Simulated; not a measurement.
With plane-wave PAW LDA, In in the body-centred tetragonal structure (I4/mmm) relaxes to a = 3.332 Å, c = 4.432 Å. In has 12 nearest neighbours from 3.23 Å (cuboctahedral).

Electronic character: metallic (no gap).

Measured, for comparison: V (Å³/atom) 25.70 [static lattice; 0 K; as given in K. Lejaeghere, V. Van Speybroeck, G. Van Oost et al., Critical reviews in solid state and materials sciences (2013), arXiv:1204.2733] against 24.61. The calculation is for a static lattice.

Its axis ratio c/a = 1.33 departs by over 6 % from that of the usual cell of this phase: another minimum, or an error of the functional. The LDA relaxation kept the symmetry of its start; whether a distortion lowers the energy is not shown. Axis ratios of metals converge slowly with the k-mesh, so a and c are less sure than the volume. Spin–orbit coupling is left out wherever it is not named.

Potentials: the later of the program's two PAW sets.
